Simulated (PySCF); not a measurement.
# PBE0/STO-3G run of CH4O (methanol)

What is the vertical ionisation energy of CH4O (methanol) at PBE0/STO-3G? 

Program for the calculation: PySCF 2.14.0.

6 further runs of the same task are left out: 6 set aside as unsound or not needed.

**Measured values to compare with.**

From NIST CCCBDB, for the gas: vertical ionisation energy 10.96 eV.

The results are compared with them further down.

## Step 1: The system as given

The species is CH4O (6 atoms), meant as a singlet with charge 0. SMILES: `CO`. The coordinates come from a PBE0-D4/def2-TZVP relaxation.

Bond lengths: C1–O2 1.409 Å, C1–H3 1.090 Å, C1–H4 1.097 Å, C1–H5 1.097 Å, O2–H6 0.959 Å. Angles: C1–O2–H6 108.5°, O2–C1–H3 107.0°, O2–C1–H4 112.4°, O2–C1–H5 112.4°, H3–C1–H4 108.1°, H3–C1–H5 108.1°, H4–C1–H5 108.6°.

## Step 2: A single-point energy at PBE0/STO-3G

The input, run.py:

```python
# CO
from pyscf import gto, dft

mol = gto.M(
    atom='''
C     -0.088400    -0.207400    -0.275700
O     -0.165000     0.316500     1.030100
H     -0.864700    -0.968400    -0.360900
H      0.878800    -0.683600    -0.479200
H     -0.272700     0.554400    -1.043400
H      0.512100     0.988500     1.129100
''',
    basis='sto-3g',
    spin=0,
    verbose=4,
    max_memory=1860,
)

calc0 = dft.RKS(mol)
calc0.xc = 'pbe0'
calc0.conv_tol = 1e-10
calc0.grids.level = 5
calc0.kernel()
if not calc0.converged:
    calc0 = calc0.newton().run(calc0.mo_coeff, calc0.mo_occ)

energy = calc0.e_tot
print('E = %.10f Eh' % energy)
```

Started as:

```console
$ OMP_NUM_THREADS=1 python run.py
```

The program printed:

```text
PySCF version 2.14.0

[INPUT] num. atoms = 6
[INPUT] num. electrons = 18
[INPUT] charge = 0
[INPUT] spin (= nelec alpha-beta = 2S) = 0
[INPUT] symmetry False subgroup None
[INPUT] Mole.unit = angstrom
[INPUT] Symbol           X                Y                Z      unit          X                Y                Z       unit  Magmom
[INPUT]  1 C     -0.088400000000  -0.207400000000  -0.275700000000 AA   -0.167051789412  -0.391929198235  -0.520997492543 Bohr   0.0
[INPUT]  2 O     -0.165000000000   0.316500000000   1.030100000000 AA   -0.311804810553   0.598098318425   1.946606880914 Bohr   0.0
[INPUT]  3 H     -0.864700000000  -0.968400000000  -0.360900000000 AA   -1.634046179911  -1.830010779029  -0.682002158356 Bohr   0.0
[INPUT]  4 H      0.878800000000  -0.683600000000  -0.479200000000 AA    1.660691318268  -1.291816778753  -0.905556758892 Bohr   0.0
[INPUT]  5 H     -0.272700000000   0.554400000000  -1.043400000000 AA   -0.515328314169   1.047664163459  -1.971740238371 Bohr   0.0
[INPUT]  6 H      0.512100000000   0.988500000000   1.129100000000 AA    0.967728748390   1.867994274133   2.133689767246 Bohr   0.0

nuclear repulsion = 40.4580026256667
number of shells = 10
number of NR pGTOs = 42
number of NR cGTOs = 14
basis = sto-3g
ecp = {}

******** <class 'pyscf.dft.rks.RKS'> ********
method = RKS
initial guess = minao
damping factor = 0
level_shift factor = 0
DIIS = <class 'pyscf.scf.diis.CDIIS'>
diis_start_cycle = 1
diis_space = 8
diis_damp = 0
SCF conv_tol = 1e-10
SCF conv_tol_grad = None
SCF max_cycles = 50
direct_scf = True
direct_scf_tol = 1e-13
XC library pyscf.dft.libxc version 7.0.0
    S. Lehtola, C. Steigemann, M. J.T. Oliveira, and M. A.L. Marques.,  SoftwareX 7, 1–5 (2018)
XC functionals = pbe0
radial grids:
    Treutler-Ahlrichs [JCP 102, 346 (1995); DOI:10.1063/1.469408] (M4) radial grids

becke partition: Becke, JCP 88, 2547 (1988); DOI:10.1063/1.454033
pruning grids: <function nwchem_prune>
grids dens level: 5
symmetrized grids: False
atomic radii adjust function: <function treutler_atomic_radii_adjust>
small_rho_cutoff = 0
Set gradient conv threshold to 1e-05
Initial guess from minao.
tot grids = 180120
init E= -114.134568047788
  HOMO = -0.29635834808318  LUMO = 0.236948109535309  gap/eV = 14.51201
cycle= 1 E= -113.99827061792  delta_E= 0.136  |g|= 0.415  |ddm|= 2.69
  HOMO = -0.0183471650730601  LUMO = 0.39990470361723  gap/eV = 11.38121
cycle= 2 E= -114.01751013633  delta_E= -0.0192  |g|= 0.364  |ddm|= 1.08
  HOMO = -0.148804937273171  LUMO = 0.355354700053086  gap/eV = 13.71888
cycle= 3 E= -114.057793345132  delta_E= -0.0403  |g|= 0.0205  |ddm|= 0.493
  HOMO = -0.153327782639443  LUMO = 0.350780911354187  gap/eV = 13.71750
cycle= 4 E= -114.0579139919  delta_E= -0.000121  |g|= 0.00743  |ddm|= 0.0374
  HOMO = -0.152131039405283  LUMO = 0.352727785673929  gap/eV = 13.73791
cycle= 5 E= -114.057931201496  delta_E= -1.72e-05  |g|= 0.000145  |ddm|= 0.00968
  HOMO = -0.152196153367487  LUMO = 0.352633698541803  gap/eV = 13.73712
cycle= 6 E= -114.057931215184  delta_E= -1.37e-08  |g|= 1.67e-05  |ddm|= 0.000463
  HOMO = -0.152188226454844  LUMO = 0.352638744420337  gap/eV = 13.73704
cycle= 7 E= -114.057931215315  delta_E= -1.3e-10  |g|= 1.2e-06  |ddm|= 3.61e-05
  HOMO = -0.152188177010258  LUMO = 0.352638558171538  gap/eV = 13.73704
cycle= 8 E= -114.057931215315  delta_E= -6.54e-13  |g|= 1.01e-07  |ddm|= 2.48e-06
  HOMO = -0.152188171511808  LUMO = 0.352638563993042  gap/eV = 13.73704
Extra cycle  E= -114.057931215315  delta_E= 1.14e-13  |g|= 2.71e-08  |ddm|= 2.66e-07
converged SCF energy = -114.057931215315
E = -114.0579312153 Eh
```

It took 2.2 s on 1 thread of Arm Neoverse V1, shared host; peak memory 0.18 GiB.

## Step 3: The doublet cation at the same level

The input, job.py:

```python
from pyscf import gto, dft

mol = gto.Mole()
mol.atom = '''
C       -0.088400      -0.207400      -0.275700
O       -0.165000       0.316500       1.030100
H       -0.864700      -0.968400      -0.360900
H        0.878800      -0.683600      -0.479200
H       -0.272700       0.554400      -1.043400
H        0.512100       0.988500       1.129100
'''
mol.spin = 1
mol.verbose = 4
mol.basis = 'sto-3g'
mol.charge = 1
mol.max_memory = 1860
mol.build()

mf = dft.UKS(mol)
mf.xc = 'pbe0'
mf.conv_tol = 1e-10
mf.grids.level = 5
mf.kernel()
if not mf.converged:
    mf = mf.newton().run(mf.mo_coeff, mf.mo_occ)

e_final = mf.e_tot
print(f'total energy: {e_final:.8f} hartree')
```

Started as:

```console
$ OMP_NUM_THREADS=1 python job.py
```

The program printed:

```text
PySCF version 2.14.0

[INPUT] num. atoms = 6
[INPUT] num. electrons = 17
[INPUT] charge = 1
[INPUT] spin (= nelec alpha-beta = 2S) = 1
[INPUT] symmetry False subgroup None
[INPUT] Mole.unit = angstrom
[INPUT] Symbol           X                Y                Z      unit          X                Y                Z       unit  Magmom
[INPUT]  1 C     -0.088400000000  -0.207400000000  -0.275700000000 AA   -0.167051789412  -0.391929198235  -0.520997492543 Bohr   0.0
[INPUT]  2 O     -0.165000000000   0.316500000000   1.030100000000 AA   -0.311804810553   0.598098318425   1.946606880914 Bohr   0.0
[INPUT]  3 H     -0.864700000000  -0.968400000000  -0.360900000000 AA   -1.634046179911  -1.830010779029  -0.682002158356 Bohr   0.0
[INPUT]  4 H      0.878800000000  -0.683600000000  -0.479200000000 AA    1.660691318268  -1.291816778753  -0.905556758892 Bohr   0.0
[INPUT]  5 H     -0.272700000000   0.554400000000  -1.043400000000 AA   -0.515328314169   1.047664163459  -1.971740238371 Bohr   0.0
[INPUT]  6 H      0.512100000000   0.988500000000   1.129100000000 AA    0.967728748390   1.867994274133   2.133689767246 Bohr   0.0

nuclear repulsion = 40.4580026256667
number of shells = 10
number of NR pGTOs = 42
number of NR cGTOs = 14
basis = sto-3g
ecp = {}

******** <class 'pyscf.dft.uks.UKS'> ********
method = UKS
initial guess = minao
damping factor = 0
level_shift factor = 0
DIIS = <class 'pyscf.scf.diis.CDIIS'>
diis_start_cycle = 1
diis_space = 8
diis_damp = 0
SCF conv_tol = 1e-10
SCF conv_tol_grad = None
SCF max_cycles = 50
direct_scf = True
direct_scf_tol = 1e-13
number electrons alpha = 9  beta = 8
XC library pyscf.dft.libxc version 7.0.0
    S. Lehtola, C. Steigemann, M. J.T. Oliveira, and M. A.L. Marques.,  SoftwareX 7, 1–5 (2018)
XC functionals = pbe0
radial grids:
    Treutler-Ahlrichs [JCP 102, 346 (1995); DOI:10.1063/1.469408] (M4) radial grids

becke partition: Becke, JCP 88, 2547 (1988); DOI:10.1063/1.454033
pruning grids: <function nwchem_prune>
grids dens level: 5
symmetrized grids: False
atomic radii adjust function: <function treutler_atomic_radii_adjust>
small_rho_cutoff = 0
Set gradient conv threshold to 1e-05
tot grids = 180120
init E= -114.134568047788
[... the frontier-level lines of each cycle are left out ...]

cycle= 1 E= -113.722424341049  delta_E= 0.412  |g|= 0.165  |ddm|= 1.92
cycle= 2 E= -113.729560365654  delta_E= -0.00714  |g|= 0.183  |ddm|= 0.436
cycle= 3 E= -113.74895842261  delta_E= -0.0194  |g|= 0.0151  |ddm|= 0.203
cycle= 4 E= -113.749375521819  delta_E= -0.000417  |g|= 0.0122  |ddm|= 0.0466
cycle= 5 E= -113.749491970673  delta_E= -0.000116  |g|= 0.00196  |ddm|= 0.0198
cycle= 6 E= -113.749498412871  delta_E= -6.44e-06  |g|= 0.000321  |ddm|= 0.00603
cycle= 7 E= -113.749498581893  delta_E= -1.69e-07  |g|= 6.67e-05  |ddm|= 0.00103
cycle= 8 E= -113.749498589831  delta_E= -7.94e-09  |g|= 5.98e-06  |ddm|= 0.000235
cycle= 9 E= -113.749498589891  delta_E= -5.99e-11  |g|= 1.35e-06  |ddm|= 1.86e-05
Extra cycle  E= -113.749498589894  delta_E= -2.53e-12  |g|= 6e-07  |ddm|= 3.24e-06
converged SCF energy = -113.749498589894  <S^2> = 0.75234464  2S+1 = 2.0023433
total energy: -113.74949859 hartree
```

Run time: 3.3 s. Hardware: 1 thread of Arm Neoverse V1, shared host; peak memory 0.18 GiB.

## Step 4: What came out

At PBE0/STO-3G:

```
                                          quantity          value
                        singlet CH4O: total energy  -114.05793 Eh
                       singlet CH4O: dipole moment         1.39 D
                         singlet CH4O: HOMO energy       -4.14 eV
                         singlet CH4O: LUMO energy        9.60 eV
                       singlet CH4O: HOMO–LUMO gap       13.74 eV
                      doublet cation: total energy  -113.74950 Eh
doublet cation: HOMO energy (highest over α and β)      -17.70 eV
 doublet cation: LUMO energy (lowest over α and β)      -12.44 eV
                              doublet cation: ⟨S²⟩          0.752
vertical ionisation energy (to the doublet cation)       8.393 eV
```

**Reading.** The vertical ionisation energy comes to 8.39 eV (810 kJ/mol). The negative HOMO energy of the first species, 4.14 eV, lies 4.25 eV below that difference. The measured vertical value is 10.96 eV (NIST CCCBDB): this level is 2.57 eV (23 %) too low. In a minimal basis such a difference can be off by several eV, whatever the method. Mulliken charges (singlet CH4O) run from -0.29 on O2 to +0.20 on H6.
